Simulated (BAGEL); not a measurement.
**C3H9N (trimethylamine): HF/3-21G (density fitting with cc-pvqz-jkfit)**

Aim: the vertical ionisation energy of C3H9N (trimethylamine) at HF/3-21G (density fitting with cc-pvqz-jkfit), from 2 runs. 

Program for the calculation: BAGEL 1.2.2.

**The experiment to reproduce.**

NIST CCCBDB quotes, for the gas: dipole moment 0.61 D.

The runs below are set against these values where they give the same quantity.

### Step 1. Starting point

C3H9N has 13 atoms, charge 0, and is taken as a singlet. SMILES: `CN(C)C`. Geometry: relaxed at PBE0-D4/def2-TZVP.

Bond lengths: C1–N2 1.442 Å, N2–C3 1.442 Å, N2–C4 1.442 Å, C1–H5 1.092 Å, C1–H6 1.093 Å, C1–H7 1.107 Å, C3–H8 1.092 Å, C3–H9 1.107 Å, C3–H10 1.093 Å, C4–H11 1.093 Å, C4–H12 1.092 Å, C4–H13 1.107 Å. Some angles: C1–N2–C3 111.4°, C1–N2–C4 111.4°, C3–N2–C4 111.4°, N2–C1–H5 109.9°, N2–C1–H6 109.9°, N2–C1–H7 112.8°, N2–C3–H8 109.9°, N2–C3–H9 112.8°, N2–C3–H10 109.9°, N2–C4–H11 109.9°.

### Step 2. A single-point energy at HF/3-21G (density fitting with cc-pvqz-jkfit)

Contents of input.json:

```json
{ "bagel" : [

{
  "title" : "molecule",
  "basis" : "3-21g",
  "df_basis" : "cc-pvqz-jkfit",
  "angstrom" : true,
  "geometry" : [
    { "atom" : "C", "xyz" : [   -0.522820,    1.005090,   -0.781840 ] },
    { "atom" : "N", "xyz" : [   -0.423100,   -0.035750,    0.211080 ] },
    { "atom" : "C", "xyz" : [    0.540710,    0.298330,    1.230230 ] },
    { "atom" : "C", "xyz" : [   -0.132100,   -1.313070,   -0.391410 ] },
    { "atom" : "H", "xyz" : [   -1.297590,    0.752880,   -1.509620 ] },
    { "atom" : "H", "xyz" : [   -0.798390,    1.949050,   -0.305860 ] },
    { "atom" : "H", "xyz" : [    0.423440,    1.164740,   -1.332900 ] },
    { "atom" : "H", "xyz" : [    0.266300,    1.241860,    1.707720 ] },
    { "atom" : "H", "xyz" : [    1.567650,    0.404010,    0.831750 ] },
    { "atom" : "H", "xyz" : [    0.555960,   -0.478890,    1.997860 ] },
    { "atom" : "H", "xyz" : [   -0.906730,   -1.567240,   -1.118670 ] },
    { "atom" : "H", "xyz" : [   -0.117020,   -2.091720,    0.374760 ] },
    { "atom" : "H", "xyz" : [    0.843690,   -1.329290,   -0.913080 ] }
  ]
},
{ "title" : "hf" },
{ "title" : "print", "file" : "orbitals.molden", "orbitals" : true }

]}
```

Run with:

```console
$ BAGEL_NUM_THREADS=1 BAGEL input.json > input.out
```

The log of the run:

```text
* using 1 threads per process

  ===============================================================
  ===============================================================

  *** Geometry ***

  { "atom" : "C", "xyz" : [     -0.987987,      1.899345,     -1.477463 ] },
  { "atom" : "N", "xyz" : [     -0.799543,     -0.067558,      0.398883 ] },
  { "atom" : "C", "xyz" : [      1.021794,      0.563762,      2.324798 ] },
  { "atom" : "C", "xyz" : [     -0.249633,     -2.481343,     -0.739658 ] },
  { "atom" : "H", "xyz" : [     -2.452090,      1.422737,     -2.852768 ] },
  { "atom" : "H", "xyz" : [     -1.508738,      3.683171,     -0.577992 ] },
  { "atom" : "H", "xyz" : [      0.800186,      2.201040,     -2.518816 ] },
  { "atom" : "H", "xyz" : [      0.503234,      2.346775,      3.227123 ] },
  { "atom" : "H", "xyz" : [      2.962429,      0.763468,      1.571780 ] },
  { "atom" : "H", "xyz" : [      1.050612,     -0.904971,      3.775408 ] },
  { "atom" : "H", "xyz" : [     -1.713471,     -2.961654,     -2.113980 ] },
  { "atom" : "H", "xyz" : [     -0.221136,     -3.952778,      0.708194 ] },
  { "atom" : "H", "xyz" : [      1.594343,     -2.511994,     -1.725471 ] },

  Number of auxiliary basis functions:      883

  Since a DF basis is specified, we compute 2- and 3-index integrals:
    o Being stored without compression. Storage requirement is 0.021 GB

  Number of basis functions:       54
  Number of electrons      :       34

    * METHOD: MOLECULE                             0.68

  *** RHF ***

  === Nuclear Repulsion ===
   139.2860301424

      * DIIS with orbital gradients will be used.

  === RHF iteration (3-21g) ===
      0       -172.23352231          0.01738231           0.07
      1       -172.29874711          0.00540720           0.07
      2       -172.30670648          0.00224374           0.07
      3       -172.30787526          0.00029893           0.07
      4       -172.30791303          0.00010063           0.07
      5       -172.30792039          0.00001686           0.07
      6       -172.30792065          0.00000338           0.07
      7       -172.30792066          0.00000025           0.07
      8       -172.30792066          0.00000006           0.07
      9       -172.30792066          0.00000001           0.07
     10       -172.30792066          0.00000000           0.07
    * SCF iteration converged.

    * Permanent dipole moment:
           (   -0.327716,    -0.027698,     0.163486) a.u.

    * METHOD: HF                                   0.94

    * METHOD: PRINT                                0.01

  ===============================================================
```

Run time: 1.8 s. Hardware: 1 thread of Arm Neoverse V2, shared host; peak memory 0.12 GiB.

### Step 3. The doublet cation

Contents of input.json:

```json
{ "bagel" : [

{
  "title" : "molecule",
  "basis" : "3-21g",
  "df_basis" : "cc-pvqz-jkfit",
  "angstrom" : true,
  "geometry" : [
    { "atom" : "C", "xyz" : [      -0.522820,       1.005090,      -0.781840 ] },
    { "atom" : "N", "xyz" : [      -0.423100,      -0.035750,       0.211080 ] },
    { "atom" : "C", "xyz" : [       0.540710,       0.298330,       1.230230 ] },
    { "atom" : "C", "xyz" : [      -0.132100,      -1.313070,      -0.391410 ] },
    { "atom" : "H", "xyz" : [      -1.297590,       0.752880,      -1.509620 ] },
    { "atom" : "H", "xyz" : [      -0.798390,       1.949050,      -0.305860 ] },
    { "atom" : "H", "xyz" : [       0.423440,       1.164740,      -1.332900 ] },
    { "atom" : "H", "xyz" : [       0.266300,       1.241860,       1.707720 ] },
    { "atom" : "H", "xyz" : [       1.567650,       0.404010,       0.831750 ] },
    { "atom" : "H", "xyz" : [       0.555960,      -0.478890,       1.997860 ] },
    { "atom" : "H", "xyz" : [      -0.906730,      -1.567240,      -1.118670 ] },
    { "atom" : "H", "xyz" : [      -0.117020,      -2.091720,       0.374760 ] },
    { "atom" : "H", "xyz" : [       0.843690,      -1.329290,      -0.913080 ] }
  ]
},

{
  "title" : "uhf",
  "charge" : 1,
  "nopen" : 1
},

{
  "title" : "print",
  "file" : "orbitals.molden",
  "orbitals" : true
}

]}
```

Run with:

```console
$ BAGEL_NUM_THREADS=1 BAGEL input.json > input.out
```

The log of the run:

```text
* using 1 threads per process

  ===============================================================
  ===============================================================

  *** Geometry ***

  { "atom" : "C", "xyz" : [     -0.987987,      1.899345,     -1.477463 ] },
  { "atom" : "N", "xyz" : [     -0.799543,     -0.067558,      0.398883 ] },
  { "atom" : "C", "xyz" : [      1.021794,      0.563762,      2.324798 ] },
  { "atom" : "C", "xyz" : [     -0.249633,     -2.481343,     -0.739658 ] },
  { "atom" : "H", "xyz" : [     -2.452090,      1.422737,     -2.852768 ] },
  { "atom" : "H", "xyz" : [     -1.508738,      3.683171,     -0.577992 ] },
  { "atom" : "H", "xyz" : [      0.800186,      2.201040,     -2.518816 ] },
  { "atom" : "H", "xyz" : [      0.503234,      2.346775,      3.227123 ] },
  { "atom" : "H", "xyz" : [      2.962429,      0.763468,      1.571780 ] },
  { "atom" : "H", "xyz" : [      1.050612,     -0.904971,      3.775408 ] },
  { "atom" : "H", "xyz" : [     -1.713471,     -2.961654,     -2.113980 ] },
  { "atom" : "H", "xyz" : [     -0.221136,     -3.952778,      0.708194 ] },
  { "atom" : "H", "xyz" : [      1.594343,     -2.511994,     -1.725471 ] },

  Number of auxiliary basis functions:      883

  Since a DF basis is specified, we compute 2- and 3-index integrals:
    o Being stored without compression. Storage requirement is 0.021 GB

  Number of basis functions:       54
  Number of electrons      :       34

    * METHOD: MOLECULE                             0.71

  *** Open-shell HF ***

  === Nuclear Repulsion ===
   139.2860301424

      * DIIS with orbital gradients will be used.

  === UHF iteration (3-21g) ===
      0       -171.95763613          0.02959094           0.14
      1       -172.03605181          0.00921149           0.16
      2       -172.04662851          0.00430292           0.15
      3       -172.04920088          0.00207267           0.15
      4       -172.05028604          0.00047651           0.15
      5       -172.05042993          0.00007111           0.15
      6       -172.05044546          0.00002699           0.15
      7       -172.05044969          0.00001590           0.15
      8       -172.05045220          0.00000607           0.15
      9       -172.05045268          0.00000196           0.15
     10       -172.05045272          0.00000055           0.15
     11       -172.05045273          0.00000028           0.15
     12       -172.05045273          0.00000012           0.15
     13       -172.05045273          0.00000007           0.15
     14       -172.05045273          0.00000004           0.15
     15       -172.05045273          0.00000002           0.14
     16       -172.05045273          0.00000001           0.15
     17       -172.05045273          0.00000000           0.15
    * SCF iteration converged.

    * S^2 (UHF) is 0.7638

    * Permanent dipole moment:
           (   -0.257604,    -0.021757,     0.128513) a.u.

    * METHOD: UHF                                  2.83

    * METHOD: PRINT                                0.01

  ===============================================================
```

It took 3.9 s on 1 thread of Arm Neoverse V2, shared host; peak memory 0.12 GiB.

### Step 4. What came out

Level: HF/3-21G (density fitting with cc-pvqz-jkfit).

| quantity | value |
| --- | --- |
| singlet C3H9N: total energy | -172.30792 Eh |
| singlet C3H9N: dipole moment | 0.93 D |
| singlet C3H9N: HOMO energy | -9.24 eV |
| singlet C3H9N: LUMO energy | 6.85 eV |
| singlet C3H9N: HOMO–LUMO gap | 16.09 eV |
| doublet cation: total energy | -172.05045 Eh |
| doublet cation: ⟨S²⟩ | 0.764 |
| vertical ionisation energy (to the doublet cation) | 7.006 eV |

In words: The vertical ionisation energy comes to 7.01 eV (162 kcal/mol). −ε(HOMO) before ionisation, 9.24 eV, is 2.24 eV above this ionisation energy. At HF/3-21G: Experiment gives 0.61 D for the dipole moment (NIST CCCBDB), so the computed value is 0.32 D (53 %) too high.
